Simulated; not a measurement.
A calculation on 1T (CdI2-type) PtSe2 returned lattice constant a 3.772 Å, lattice parameter c 4.823 Å, equilibrium volume per atom 19.80 Å³/atom.

For reference: lattice constant a 3.727 Å (measured, temperature not stated, no zero-point or thermal correction; as tabulated in Björkman (2014), arXiv:1406.2436); lattice parameter c 5.074 Å (measured, temperature not stated, zero-point anharmonic expansion removed (computed with revB86b-DF2); no thermal correction; as tabulated in Björkman (2014), arXiv:1406.2436).

Q: Which level of theory produced these numbers?
A) LDA
B) PBE
C) HSE06
D) PBE-D3(BJ)

A: D, PBE-D3(BJ)

The others give: HSE06 3.695 Å, 6.560 Å, 25.85 Å³/atom; PBE 3.752 Å, 6.475 Å, 26.31 Å³/atom; LDA 3.741 Å, 4.762 Å, 19.24 Å³/atom.

Unless a cell is named, each level is at its own relaxed cell (HSE06 25.85, LDA 19.24, PBE 26.31, PBE-D3(BJ) 19.80 Å³/atom).

Caveat: the cell comes from a level without a dispersion term, which matters for the spacing of layers, chains or molecules (HSE06, PBE, LDA). The program's density-functional and Hartree–Fock values are scalar-relativistic unless marked +SOC, with PAW data made under PBE.
